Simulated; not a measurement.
# SiH2 (triplet): one geometry, many settings at scale of all distances = 0.888, part 2 of 2

Gaussian basis; the settings change from run to run. The steps go on from the part before.

**7. MRCISD+Q(2,3)/cc-pVDZ**

The input, in.yaml:

```yaml
crystal:
  periodic: [false, false, false]
  atoms:
    - {symbol: Si, position_ang: [0.000000, -0.045057, 0.000000]}
    - {symbol: H, position_ang: [0.000000, 0.627739, -1.135196]}
    - {symbol: H, position_ang: [0.000000, 0.627738, 1.135196]}
basis:
  gaussian: {orbitals: cc-pVDZ}
magnetization: {spin_polarized: false, initial_magnetization: 2}
correlation: {method: fic_mrcisd_q, electrons: outside_noble_gas, active_space: {window: {electrons: 2, orbitals: 3}}}
scf: {lower_state_search: off}
```

The run is started by

```
$ dft run in.yaml --threads 1 --pin off --events-out ev --progress --plain --max-ram 2393MiB
```

The program printed:

```text
Functional definition: HF
  name "HF"
  cite "Fock, Z. Phys. 61, 126 (1930) doi:10.1007/BF01340294"
  parent pbe
  exchange = exact_x
  correlation = 0
these checks for a lower state are left out or cut short: stability, starts, cluster_reference, orbital_swaps, neighbouring_geometries, increment
271 factors; integrals over basis functions are off by at most 1.1e-3 eV
mean field evaluation 1: about -7890.2510 eV, gradient 8.1e0 eV
mean field evaluation 2: about -7890.2525 eV, gradient 8.1e0 eV
mean field evaluation 4: about -7890.9230 eV, gradient 5.0e-1 eV
mean field evaluation 8: about -7890.9270 eV, gradient 3.5e-4 eV
mean field -7890.92700035 eV, -289.9862186004 hartree, gradient 9.8e-7 eV, S^2 2.000000; 0 other end points of the search recorded, 0 dependent functions left out
reference -7890.92700035 eV, -289.9862186004 hartree; 9, 7 occupied and 19, 21 virtual orbitals, 271 factors
state -7890.92700035 eV, -289.9862186004 hartree
contracted CI cycle   1: correlation 0.00000000 eV, 0.0000000000 hartree, residual 1.19e1 eV
contracted CI cycle   2: correlation -2.45163337 eV, -0.0900958646 hartree, residual 1.51e0 eV
contracted CI cycle   3: correlation -2.50502942 eV, -0.0920581332 hartree, residual 4.10e-1 eV
contracted CI cycle   4: correlation -2.50918629 eV, -0.0922108955 hartree, residual 1.19e-1 eV
contracted CI cycle   5: correlation -2.50952754 eV, -0.0922234361 hartree, residual 3.63e-2 eV
contracted CI cycle   6: correlation -2.50955669 eV, -0.0922245073 hartree, residual 1.17e-2 eV
contracted CI cycle   7: correlation -2.50955911 eV, -0.0922245962 hartree, residual 2.76e-3 eV
contracted CI cycle   8: correlation -2.50955926 eV, -0.0922246018 hartree, residual 6.58e-4 eV
state -7890.92700035 eV, -289.9862186004 hartree; corrected -7893.57778634 eV, -290.0836331888 hartree
WARN: 1 active orbitals are nearly empty or full. The corrections depend on them more than the energy does, and are more stable in an active space without them
Total energy: -7893.57778634 eV, -290.0836331888 hartree
Checks for a lower state left out: stability, starts, cluster_reference, orbital_swaps, neighbouring_geometries, increment
```

Run time: 0.33 s. Hardware: 1 thread of Arm Neoverse V2, shared host.

From the report: 2 determinants; active occupations 1.00, 1.00, 0.00. The report marks this result as in doubt.

**8. MRCISD+Q(4,3)/def2-SVP**

The input, in.yaml:

```yaml
crystal:
  periodic: [false, false, false]
  atoms:
    - {symbol: Si, position_ang: [0.000000, -0.045057, 0.000000]}
    - {symbol: H, position_ang: [0.000000, 0.627739, -1.135196]}
    - {symbol: H, position_ang: [0.000000, 0.627738, 1.135196]}
basis:
  gaussian: {orbitals: def2-SVP}
magnetization: {spin_polarized: false, initial_magnetization: 2}
correlation: {method: fic_mrcisd_q, electrons: outside_noble_gas, active_space: {window: {electrons: 4, orbitals: 3}}}
```

Same command.

The program printed:

```text
Functional definition: HF
  name "HF"
  cite "Fock, Z. Phys. 61, 126 (1930) doi:10.1007/BF01340294"
  parent pbe
  exchange = exact_x
  correlation = 0
270 factors; integrals over basis functions are off by at most 1.2e-3 eV
mean field evaluation 1: about -7887.7842 eV, gradient 8.2e0 eV
mean field evaluation 2: about -7887.7844 eV, gradient 8.2e0 eV
mean field evaluation 4: about -7888.4252 eV, gradient 4.6e-1 eV
mean field evaluation 8: about -7888.4281 eV, gradient 4.3e-6 eV
mean field -7888.42814289 eV, -289.8943872826 hartree, gradient 5.4e-6 eV, S^2 2.000000; 0 other end points of the search recorded, 0 dependent functions left out
reference -7888.42814289 eV, -289.8943872826 hartree; 9, 7 occupied and 19, 21 virtual orbitals, 270 factors
state -7888.42814289 eV, -289.8943872826 hartree
contracted CI cycle   1: correlation 0.00000000 eV, 0.0000000000 hartree, residual 1.21e1 eV
contracted CI cycle   2: correlation -2.40666103 eV, -0.0884431615 hartree, residual 1.75e0 eV
contracted CI cycle   3: correlation -2.47373865 eV, -0.0909082188 hartree, residual 4.92e-1 eV
contracted CI cycle   4: correlation -2.47912613 eV, -0.0911062050 hartree, residual 1.45e-1 eV
contracted CI cycle   5: correlation -2.47959817 eV, -0.0911235521 hartree, residual 3.66e-2 eV
contracted CI cycle   6: correlation -2.47962838 eV, -0.0911246622 hartree, residual 9.78e-3 eV
contracted CI cycle   7: correlation -2.47963049 eV, -0.0911247398 hartree, residual 2.79e-3 eV
contracted CI cycle   8: correlation -2.47963065 eV, -0.0911247457 hartree, residual 7.72e-4 eV
state -7888.42814289 eV, -289.8943872826 hartree; corrected -7891.03980140 eV, -289.9903639627 hartree
WARN: 1 active orbitals are nearly empty or full. The corrections depend on them more than the energy does, and are more stable in an active space without them
Total energy: -7891.03980140 eV, -289.9903639627 hartree
```

Wall time 0.3 s (1 thread of Arm Neoverse V2, shared host).

From the report: 2 determinants; active occupations 2.00, 1.00, 1.00. The report marks this result as in doubt.

**9. CCSDT(Q)/B/cc-pVDZ**

The input, in.yaml:

```yaml
crystal:
  periodic: [false, false, false]
  atoms:
    - {symbol: Si, position_ang: [0.000000, -0.045057, 0.000000]}
    - {symbol: H, position_ang: [0.000000, 0.627739, -1.135196]}
    - {symbol: H, position_ang: [0.000000, 0.627738, 1.135196]}
basis:
  gaussian: {orbitals: cc-pVDZ}
magnetization: {spin_polarized: false, initial_magnetization: 2}
hamiltonian: {xc: {name: r2SCAN}}
correlation: {method: ccsdt_q_b, electrons: outside_noble_gas}
```

Launched as before.

The program printed:

```text
Functional definition: r2SCAN
  name "r2SCAN"
  cite "Furness, Kaplan, Ning, Perdew & Sun, J. Phys. Chem. Lett. 11, 8208 (2020) doi:10.1021/acs.jpclett.0c02405"
  cite "Furness, Kaplan, Ning, Perdew & Sun, J. Phys. Chem. Lett. 11, 9248 (2020) doi:10.1021/acs.jpclett.0c03077"
  parent r2scan
  parameter k0 = 0.174
  parameter k1 = 0.065
  parameter a1 = 4.9479
  exchange = r2scan_x(k0 = k0, k1 = k1, a1 = a1)
  correlation = r2scan_c
514 factors; integrals over basis functions are off by at most 1.7e-7 eV
mean field evaluation 1: about -7905.1373 eV, gradient 9.1e0 eV
mean field evaluation 2: about -7905.1368 eV, gradient 9.1e0 eV
mean field evaluation 4: about -7905.5802 eV, gradient 8.3e-1 eV
mean field evaluation 8: about -7905.5845 eV, gradient 2.4e-3 eV
mean field -7905.58447733 eV, -290.5248709443 hartree, gradient 1.8e-6 eV, S^2 2.000000; 0 other end points of the search recorded, 0 dependent functions left out
mean field evaluation 16: about -7890.2975 eV, gradient 6.9e0 eV
5 core orbitals not correlated: weight in the atoms' cores, before any rotation towards them, 1.000 or more for the frozen orbitals, at most 0.000 for the correlated occupied ones
reference -7890.78578032 eV, -289.9810288600 hartree; 4, 2 occupied and 19, 21 virtual orbitals, 514 factors
second order -2.06033059 eV of doubles, -0.10046332 eV of singles
cycle   1  -2.56016666 eV  change   -4.0e-1 eV  update   4.5e-2
cycle   2  -2.73241595 eV  change   -1.7e-1 eV  update   1.6e-2
cycle   3  -2.73950490 eV  change   -7.1e-3 eV  update   4.5e-3
cycle   4  -2.74388602 eV  change   -4.4e-3 eV  update   2.1e-3
cycle   5  -2.74288459 eV  change    1.0e-3 eV  update   6.3e-4
cycle   6  -2.74285284 eV  change    3.2e-5 eV  update   2.0e-4
cycle   7  -2.74303958 eV  change   -1.9e-4 eV  update   6.8e-5
cycle   8  -2.74301897 eV  change    2.1e-5 eV  update   1.8e-5
cycle   9  -2.74300890 eV  change    1.0e-5 eV  update   5.5e-6
cycle  10  -2.74301083 eV  change   -1.9e-6 eV  update   2.0e-6
cycle  11  -2.74301120 eV  change   -3.7e-7 eV  update   7.7e-7
cycle  12  -2.74301099 eV  change    2.1e-7 eV  update   2.6e-7
perturbative correction -0.00085497 eV, -0.0000314196 hartree
Total energy: -7893.52964628 eV, -290.0818640744 hartree
```

Wall time 3 s (1 thread of Arm Neoverse V2, shared host).

From the report: correlation -2.7439 eV; T1 0.017; largest double amplitude 0.04. The orbitals are Kohn-Sham ones, so correlation energy and T1 don't compare with those on Hartree-Fock orbitals.

**10. CCSDT(Q)/B on UHF/cc-pVDZ**

The input, in.yaml:

```yaml
crystal:
  periodic: [false, false, false]
  atoms:
    - {symbol: Si, position_ang: [0.000000, -0.045057, 0.000000]}
    - {symbol: H, position_ang: [0.000000, 0.627739, -1.135196]}
    - {symbol: H, position_ang: [0.000000, 0.627738, 1.135196]}
basis:
  gaussian: {orbitals: cc-pVDZ}
magnetization: {spin_polarized: true, initial_magnetization: 2}
correlation: {method: ccsdt_q_b, electrons: outside_noble_gas, diis_vectors: 2}
```

The command is unchanged.

The program printed:

```text
Functional definition: HF
  name "HF"
  cite "Fock, Z. Phys. 61, 126 (1930) doi:10.1007/BF01340294"
  parent pbe
  exchange = exact_x
  correlation = 0
514 factors; integrals over basis functions are off by at most 1.7e-7 eV
mean field evaluation 1: about -7890.2975 eV, gradient 6.9e0 eV
mean field evaluation 2: about -7890.2995 eV, gradient 6.9e0 eV
mean field evaluation 4: about -7890.9679 eV, gradient 6.5e-1 eV
mean field evaluation 8: about -7890.9780 eV, gradient 1.1e-3 eV
mean field evaluation 16: about -7890.9780 eV, gradient 1.8e-6 eV
mean field -7890.97804080 eV, -289.9880943024 hartree, gradient 1.8e-6 eV, S^2 2.006246; 0 other end points of the search recorded, 0 dependent functions left out
5 core orbitals not correlated: weight in the atoms' cores, before any rotation towards them, 1.000 or more for the frozen orbitals, at most 0.000 for the correlated occupied ones
reference -7890.97804080 eV, -289.9880943024 hartree; 4, 2 occupied and 19, 21 virtual orbitals, 514 factors
second order -1.95889446 eV of doubles, -0.00000000 eV of singles
cycle   1  -2.37392804 eV  change   -4.2e-1 eV  update   4.9e-2
cycle   2  -2.56941715 eV  change   -2.0e-1 eV  update   2.1e-2
cycle   3  -2.58331792 eV  change   -1.4e-2 eV  update   6.5e-3
cycle   4  -2.58563675 eV  change   -2.3e-3 eV  update   2.2e-3
cycle   5  -2.58503313 eV  change    6.0e-4 eV  update   8.1e-4
cycle   6  -2.58480601 eV  change    2.3e-4 eV  update   3.4e-4
cycle   7  -2.58457764 eV  change    2.3e-4 eV  update   1.4e-4
cycle   8  -2.58453042 eV  change    4.7e-5 eV  update   5.7e-5
cycle   9  -2.58448638 eV  change    4.4e-5 eV  update   3.0e-5
cycle  10  -2.58447211 eV  change    1.4e-5 eV  update   1.2e-5
cycle  11  -2.58446581 eV  change    6.3e-6 eV  update   5.6e-6
cycle  12  -2.58446307 eV  change    2.7e-6 eV  update   3.2e-6
cycle  13  -2.58446251 eV  change    5.6e-7 eV  update   1.4e-6
cycle  14  -2.58446296 eV  change   -4.6e-7 eV  update   7.6e-7
cycle  15  -2.58446316 eV  change   -2.0e-7 eV  update   3.5e-7
perturbative correction -0.00067558 eV, -0.0000248272 hartree
Total energy: -7893.56317955 eV, -290.0830963991 hartree
```

Run time: 2.8 s. Hardware: 1 thread of Arm Neoverse V2, shared host.

From the report: ⟨S²⟩ of the determinant 2.006 (pure triplet: 2.00); correlation -2.5851 eV; T1 0.013; largest double amplitude 0.04.

**11. The runs in one table**


```tsv
level	correlated	functions	energy (eV)	from FCI (meV)	time
NEVPT4(SD)(4,5)/6-31G*	outside noble gas	23	-7892.3588		0.57 s
MRCISD+Q(2,3)/def2-mTZVP †	all	28	-7893.8601		0.48 s
CASCI(6,4)/cc-pVDZ (excited root 1 of an average)		28	-7883.1530		0.15 s
CCSDT on UHF/def2-SVP	outside noble gas	28	-7891.0274		0.75 s
NEVPT4(SD)(4,3)/cc-pVDZ †	valence	28	-7893.4815		1.3 s
MRCISD+Q(2,3)/cc-pVDZ †	outside noble gas	28	-7893.5778	-14.7	0.33 s
MRCISD+Q(4,3)/def2-SVP †	outside noble gas	28	-7891.0398		0.3 s
CCSDT(Q)/B/cc-pVDZ (on r2SCAN orbitals)	outside noble gas	28	-7893.5296	33.4	3 s
CCSDT(Q)/B on UHF/cc-pVDZ	outside noble gas	28	-7893.5632	-0.1	2.8 s
```

**12. Summary of results**

What follows sums up all 2 parts.

| quantity | value |
| --- | --- |
| runs | 9 |
| quickest | CASCI(6,4)/cc-pVDZ (excited root 1 of an average), 0.15 s |
| slowest | CCSDT(Q)/B/cc-pVDZ (on r2SCAN orbitals), 3 s |

In words: Total energies in different bases, with other cores or another treatment of relativity can't be set against each other. CCSDT(Q)/B/cc-pVDZ (on r2SCAN orbitals) took 20 times as long as CASCI(6,4)/cc-pVDZ (excited root 1 of an average); the jobs differ in more than the method. Among the correlated runs with a miss given, it spans -15 to +33 meV. Cores frozen from Kohn-Sham orbitals shift the total energy.
